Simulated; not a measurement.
MoSe$_{2}$ in space group P6_3/mmc (No. 194; Mo on 2c, Se on 4f) is relaxed with PBE+D3(BJ) in a plane-wave PAW code. What lattice parameters of the conventional cell result?

a = 3.277 Å, c = 12.733 Å.

Give the free coordinates with the occupied sites.

In one choice of origin and axes:

```json
[
 {"atom": "Mo", "site": "2c", "symmetry": "-6m2", "x": "0.3333", "y": "0.6667", "z": "0.2500"},
 {"atom": "Se", "site": "4f", "symmetry": "3m.", "x": "0.6667", "y": "0.3333", "z": "0.1185"}
]
```

Is it a metal or does it have a gap at this level?

A gap of 0.74 eV, indirect.

Measured, for comparison: gap (eV) 1.09 [bulk 2H; room temperature; as given in Carlos M. O. Bastos, Rafael Besse, Juarez L. F. Da Silva et al., Physical Review Materials (2019), arXiv:1903.08112] against 0.74; a (Å) 3.289 [room temperature; 300 K; as given in arXiv:1605.07067] against 3.277; c (Å) 12.927 [room temperature; 300 K; as given in arXiv:1605.07067] against 12.733. The calculation is for a static lattice.

The cell was relaxed with PBE+D3(BJ) under the symmetry of its start; phonons on a q-mesh show no instability. The run is not spin-polarised. Spin–orbit coupling is left out wherever it is not named.

Potentials: the later of the program's two PAW sets.
